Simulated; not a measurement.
**SiH3O (doublet): one geometry, many settings at distance Si1–O2 = 3.710 Å**

Aim: run SiH3O (doublet) at one geometry under a spread of methods and options, and see what each costs and gives.

The runs use an electronic-structure code, Gaussian basis; the settings change from run to run.

26 further runs of the same task are left out: 1 for a mislabelled method, 1 for a known fault of the program, 20 that didn't finish, 4 set aside as unsound or not needed.

## Step 1: The system

The geometry derives from a PBE0/def2-TZVP stationary point (not a proven minimum). One bond is set to the value named and the two fragments are kept rigid.

5 atoms, charge 0, spin multiplicity 2.

Atoms are counted from 1 here; the program's logs count them from 0.

Bond lengths: Si1–H3 1.493 Å, Si1–H4 1.485 Å, Si1–H5 1.485 Å. Angles: H3–Si1–H4 110.4°, H3–Si1–H5 110.4°, H4–Si1–H5 110.2°.

## Step 2: BCCD(T)/cc-pVDZ

Contents of in.yaml:

```yaml
crystal:
  periodic: [false, false, false]
  atoms:
    - {symbol: Si, position_ang: [0.014998, -0.000001, 1.229800]}
    - {symbol: O, position_ang: [-0.043244, 0.000003, -2.479743]}
    - {symbol: H, position_ang: [1.487207, -0.000115, 1.480206]}
    - {symbol: H, position_ang: [-0.609243, 1.217949, 1.807096]}
    - {symbol: H, position_ang: [-0.609431, -1.217855, 1.807096]}
basis:
  gaussian: {orbitals: cc-pVDZ}
magnetization: {spin_polarized: true, initial_magnetization: 1}
hamiltonian: {xc: {name: PBE0}}
correlation: {method: bccd_t, electrons: outside_noble_gas}
```

Command:

```sh
$ dft run in.yaml --threads 1 --pin off --events-out ev --progress --plain --max-ram 2393MiB
```

Output, cut to the lines that bear on the results:

```text
Functional definition: PBE0
  name "PBE0"
  cite "Adamo & Barone, J. Chem. Phys. 110, 6158 (1999) doi:10.1063/1.478522"
  cite "Perdew, Burke & Ernzerhof, Phys. Rev. Lett. 77, 3865 (1996) doi:10.1103/PhysRevLett.77.3865"
  parent pbe
[...]
441 factors; integrals over basis functions are off by at most 1.2e-3 eV
[...]
mean field -9961.94284141 eV, -366.0946469745 hartree, gradient 1.5e-10 eV, S^2 1.679388; 6 other end points of the search recorded, 0 dependent functions left out
6 core orbitals not correlated: weight in the atoms' cores, before any rotation towards them, 1.000 or more for the frozen orbitals, at most 0.000 for the correlated occupied ones
reference -9943.10754160 eV, -365.4024624736 hartree; 7, 6 occupied and 34, 35 virtual orbitals, 441 factors
second order -5.61528664 eV of doubles, -0.24191833 eV of singles
cycle   1  -6.60976223 eV  change   -7.5e-1 eV  update   5.6e-2
[...]
cycle  15  -6.86803131 eV  change    7.5e-6 eV  update   5.0e-6
perturbative correction -0.08619762 eV, -0.0031677041 hartree
Total energy: -9950.06177053 eV, -365.6580256731 hartree
```

Run time: 17 s. Hardware: 1 thread of Arm Neoverse V1, shared host.

From the report: ⟨S²⟩ of the determinant 1.679 (pure doublet: 0.75); correlation -6.9542 eV; largest double amplitude 0.05. The determinant is far from a pure spin state, so its energy mixes those of several spin states (harmless only where they are near-degenerate, as at dissociation).

## Step 3: CASSCF(3,4)/cc-pVDZ

in.yaml: that of step 2 with these lines changed.

```diff
@@ -10,4 +10,3 @@
   gaussian: {orbitals: cc-pVDZ}
-magnetization: {spin_polarized: true, initial_magnetization: 1}
-hamiltonian: {xc: {name: PBE0}}
-correlation: {method: bccd_t, electrons: outside_noble_gas}
+magnetization: {spin_polarized: false, initial_magnetization: 1}
+correlation: {active_space: {window: {electrons: 3, orbitals: 4}}}
```

The command is unchanged.

Output, cut to the lines that bear on the results:

```text
Functional definition: HF
  name "HF"
  cite "Fock, Z. Phys. 61, 126 (1930) doi:10.1007/BF01340294"
  parent pbe
[...]
441 factors; integrals over basis functions are off by at most 1.2e-3 eV
[...]
mean field -9940.05650017 eV, -365.2903387690 hartree, gradient 2.2e-6 eV, S^2 0.750000; 11 other end points of the search recorded, 0 dependent functions left out
reference -9940.05650017 eV, -365.2903387690 hartree; 13, 12 occupied and 34, 35 virtual orbitals, 441 factors
state -9943.39167027 eV, -365.4129040093 hartree
the orbitals are reached from a further start. From the first start the search ends at -9940.82126794 eV, -365.3184434663 hartree
Total energy: -9943.39167027 eV, -365.4129040093 hartree
```

Wall time 5.5 s (1 thread of Arm Neoverse V1, shared host).

From the report: 24 determinants; active occupations 1.18, 1.00, 0.82, 0.00.

## Step 4: BCCD(T) on ROHF/cc-pVDZ

in.yaml: that of step 3 with these lines changed.

```diff
@@ -11,2 +11,4 @@
 magnetization: {spin_polarized: false, initial_magnetization: 1}
-correlation: {active_space: {window: {electrons: 3, orbitals: 4}}}
+correlation: {method: bccd_t, electrons: outside_noble_gas}
+accuracy: high
+output: {forces: true}
```

The command is unchanged.

Output, cut to the lines that bear on the results:

```text
Functional definition: HF
  name "HF"
  cite "Fock, Z. Phys. 61, 126 (1930) doi:10.1007/BF01340294"
  parent pbe
[...]
940 factors; integrals over basis functions are off by at most 4.9e-9 eV
[...]
mean field -9940.05653637 eV, -365.2903400993 hartree, gradient 1.3e-8 eV, S^2 0.750000; 15 other end points of the search recorded, 0 dependent functions left out
[...]
determinant -9940.05653637 eV, -365.2903400993 hartree, with singles and doubles -9947.52523868 eV, -365.5648098469 hartree
determinant -9939.99474378 eV, -365.2880692635 hartree, with singles and doubles -9947.49174936 eV, -365.5635791367 hartree
determinant -9939.99333462 eV, -365.2880174779 hartree, with singles and doubles -9947.49211455 eV, -365.5635925573 hartree
determinant -9939.16420063 eV, -365.2575473655 hartree, with singles and doubles -9948.51804934 eV, -365.6012949654 hartree
[...]
reference -9939.16420063 eV, -365.2575473655 hartree; 7, 6 occupied and 34, 35 virtual orbitals, 940 factors
second order -8.14603697 eV of doubles, -0.08525596 eV of singles
cycle   1  -11.27049275 eV  change   -5.0e-1 eV  update   1.3e-1
[...]
cycle  54  -10.85443924 eV  change  -7.6e-12 eV  update  2.6e-10
perturbative correction -0.08607756 eV, -0.0031632919 hartree
WARN: these amplitudes may be one of several solutions (largest doubles amplitude 0.05, level shift 6.14 eV)
[...]
Total energy: -9950.10471742 eV, -365.6596039419 hartree
Atom 0 at     0.014998    -0.000001     1.229800 Å, force     0.134376    -0.000010    -0.016698 eV/Å
Atom 1 at    -0.043244     0.000003    -2.479743 Å, force     0.000180    -0.000000     0.098287 eV/Å
Atom 2 at     1.487207    -0.000115     1.480206 Å, force     0.007738    -0.000001    -0.060142 eV/Å
Atom 3 at    -0.609243     1.217949     1.807096 Å, force    -0.071136     0.140965    -0.010724 eV/Å
Atom 4 at    -0.609431    -1.217855     1.807096 Å, force    -0.071158    -0.140954    -0.010724 eV/Å
Dipole moment:    -0.006574     0.000001    -0.003412 e Å
```

Wall time 50 s (1 thread of Arm Neoverse V1, shared host).

From the report: correlation -10.9405 eV; largest double amplitude 0.05. The report flags that the cluster equations may have other roots.

## Step 5: CCSD(T)/cc-pVDZ

in.yaml: that of step 4 with these lines changed.

```diff
@@ -11,4 +11,3 @@
 magnetization: {spin_polarized: false, initial_magnetization: 1}
-correlation: {method: bccd_t, electrons: outside_noble_gas}
-accuracy: high
-output: {forces: true}
+hamiltonian: {xc: {name: r2SCAN}}
+correlation: {method: ccsd_t, electrons: all, diis_vectors: 4}
```

Same command.

Output, cut to the lines that bear on the results:

```text
Functional definition: r2SCAN
  name "r2SCAN"
  cite "Furness, Kaplan, Ning, Perdew & Sun, J. Phys. Chem. Lett. 11, 8208 (2020) doi:10.1021/acs.jpclett.0c02405"
  cite "Furness, Kaplan, Ning, Perdew & Sun, J. Phys. Chem. Lett. 11, 9248 (2020) doi:10.1021/acs.jpclett.0c03077"
  parent r2scan
[...]
441 factors; integrals over basis functions are off by at most 1.2e-3 eV
[...]
mean field -9964.51570642 eV, -366.1891980197 hartree, gradient 1.4e-9 eV, S^2 0.750000; 11 other end points of the search recorded, 0 dependent functions left out
[...]
unrestricted determinant -9943.52301743 eV, -365.4177309287 hartree, S^2 1.7475
reference -9938.56729284 eV, -365.2356114092 hartree; 13, 12 occupied and 34, 35 virtual orbitals, 441 factors
second order -9.49460401 eV of doubles, -0.63594477 eV of singles
cycle   1  -8.85730709 eV  change    -1.6e0 eV  update   1.2e-1
[...]
cycle  53  -10.73916706 eV  change   -1.0e-6 eV  update   5.2e-6
perturbative correction -1.25322617 eV, -0.0460552121 hartree
WARN: the results are in doubt because among natural orbitals the method converges to other amplitudes
Total energy: -9950.55968607 eV, -365.6763237314 hartree
In doubt: among natural orbitals the method converges to other amplitudes
```

It took 1.8 min on 1 thread of Arm Neoverse V1, shared host.

From the report: correlation -11.9924 eV; T1 0.090; largest double amplitude 0.54. The orbitals are Kohn-Sham ones, so correlation energy and T1 don't compare with those on Hartree-Fock orbitals. Mind the lines of doubt at the end of the log.

## Step 6: CCSD(T) on ROHF/cc-pVDZ

in.yaml: that of step 5 with these lines changed.

```diff
@@ -11,3 +11,4 @@
 magnetization: {spin_polarized: false, initial_magnetization: 1}
-hamiltonian: {xc: {name: r2SCAN}}
-correlation: {method: ccsd_t, electrons: all, diis_vectors: 4}
+correlation: {method: ccsd_t, electrons: outside_noble_gas}
+accuracy: high
+output: {forces: true}
```

The command is unchanged.

Output, cut to the lines that bear on the results:

```text
Functional definition: HF
  name "HF"
  cite "Fock, Z. Phys. 61, 126 (1930) doi:10.1007/BF01340294"
  parent pbe
[...]
940 factors; integrals over basis functions are off by at most 4.9e-9 eV
[...]
mean field -9940.05653637 eV, -365.2903400993 hartree, gradient 1.3e-8 eV, S^2 0.750000; 15 other end points of the search recorded, 0 dependent functions left out
[...]
determinant -9940.05653637 eV, -365.2903400993 hartree, with singles and doubles -9947.52523868 eV, -365.5648098469 hartree
determinant -9939.99474378 eV, -365.2880692635 hartree, with singles and doubles -9947.49174936 eV, -365.5635791367 hartree
determinant -9939.99333462 eV, -365.2880174779 hartree, with singles and doubles -9947.49211455 eV, -365.5635925573 hartree
determinant -9939.16420063 eV, -365.2575473655 hartree, with singles and doubles -9948.51804934 eV, -365.6012949654 hartree
[...]
reference -9939.16420063 eV, -365.2575473655 hartree; 7, 6 occupied and 34, 35 virtual orbitals, 940 factors
second order -8.14603697 eV of doubles, -0.08525596 eV of singles
cycle   1  -10.77142465 eV  change    9.4e-7 eV  update   1.7e-6
[...]
cycle  21  -10.77142369 eV  change  -1.2e-10 eV  update  4.0e-10
perturbative correction -0.17866829 eV, -0.0065659386 hartree
WARN: these amplitudes may be one of several solutions (largest doubles amplitude 0.09, level shift 6.14 eV)
[...]
Total energy: -9950.11429260 eV, -365.6599558235 hartree
Atom 0 at     0.014998    -0.000001     1.229800 Å, force     0.109256    -0.000008    -0.024326 eV/Å
Atom 1 at    -0.043244     0.000003    -2.479743 Å, force     0.000913    -0.000000    -0.021399 eV/Å
Atom 2 at     1.487207    -0.000115     1.480206 Å, force     0.045288    -0.000003    -0.025990 eV/Å
Atom 3 at    -0.609243     1.217949     1.807096 Å, force    -0.077716     0.165704     0.035857 eV/Å
Atom 4 at    -0.609431    -1.217855     1.807096 Å, force    -0.077741    -0.165692     0.035857 eV/Å
Dipole moment:    -0.006882     0.000001    -0.096023 e Å
```

Wall time 39 s (1 thread of Arm Neoverse V1, shared host).

From the report: correlation -10.9501 eV; T1 0.266; largest double amplitude 0.09. The report flags that the cluster equations may have other roots.

## Step 7: All runs side by side

 † marks a result that the program doubts.

| level | correlated | functions | energy (eV) | time |
| --- | --- | --- | --- | --- |
| BCCD(T)/cc-pVDZ (on PBE0 orbitals) | outside noble gas | 47 | -9950.0618 | 17 s |
| CASSCF(3,4)/cc-pVDZ |  | 47 | -9943.3917 | 5.5 s |
| BCCD(T) on ROHF/cc-pVDZ † | outside noble gas | 47 | -9950.1047 | 50 s |
| CCSD(T)/cc-pVDZ (on r2SCAN orbitals) † | all | 47 | -9950.5597 | 1.8 min |
| CCSD(T) on ROHF/cc-pVDZ † | outside noble gas | 47 | -9950.1143 | 39 s |

## Step 8: Outcome

| quantity | value |
| --- | --- |
| runs | 5 |
| quickest | CASSCF(3,4)/cc-pVDZ, 5.5 s |
| slowest | CCSD(T)/cc-pVDZ (on r2SCAN orbitals) †, 1.8 min |

Total energies in different bases, with other cores or another treatment of relativity can't be set against each other. CCSD(T)/cc-pVDZ (on r2SCAN orbitals) † took 19 times as long as CASSCF(3,4)/cc-pVDZ; the jobs differ in more than the method.
